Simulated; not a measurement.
In PBE (plane waves, PAW), AlNi in the CsCl type structure (Pm-3m) relaxes to a = 2.893 Å. Against the elements it lies at -651 meV/atom, with no fitted shifts.

Electronic character: metallic (no gap).

An equation-of-state fit gives a bulk modulus of 159 GPa.

Measured, for comparison: a (Å) 2.882 [static lattice; 0 K; as given in H. Levämäki, M. P. J. Punkkinen, K. Kokko et al., Physical Review B (2014), arXiv:1402.3671] against 2.893; B₀ (GPa) 156 [room temperature; as given in arXiv:1910.09660] against 159; ΔH_f (eV/atom) -0.64 [room temperature; 298 K; as given in Amanda Wang, Ryan Kingsbury, Matthew McDermott et al., Scientific Reports (2021), doi:10.1038/s41598-021-94550-5] against -0.65. The calculation is for a static lattice.

The cell was relaxed with PBE under the symmetry of its start. The run is not spin-polarised. The references are the lowest solids computed at this level, not always the standard phases.

Potentials: the later of the program's two PAW sets.
